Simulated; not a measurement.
In HSE06 (plane waves, PAW), BeTe in the zinc blende structure (F-43m) relaxes to a = 5.631 Å. Te has 4 nearest neighbours from 2.44 Å (tetrahedral); Be has 4 nearest neighbours from 2.44 Å (tetrahedral).

The Kohn–Sham gap is 2.66 eV (indirect). The valence maximum lies at Γ and the conduction minimum at X (3 equivalent valleys).

The bulk modulus is 60.8 GPa. Bader charges are Te -1.53, Be +1.53 e.

Measured, for comparison: gap (eV) 2.80 [temperature not stated; as given in arXiv:1807.05623] against 2.66 (no spin–orbit coupling); a (Å) 5.626 [temperature not stated; as given in Fabio Bernardini, Maria Peressi, Vincenzo Fiorentini, Physical review. B, Condensed matter (2000), arXiv:cond-mat/0007180] against 5.631; B₀ (GPa) 67.0 [room temperature; as given in arXiv:2303.01780] against 60.8. The calculation is for a static lattice.

The cell was relaxed with HSE06 under the symmetry of its start. The hybrid was solved on a coarse mesh, the path and, where they were found, the r²SCAN edge points; its band edges are the extreme levels among these. Spin–orbit coupling is left out wherever it is not named.

Potentials: the later of the program's two PAW sets.
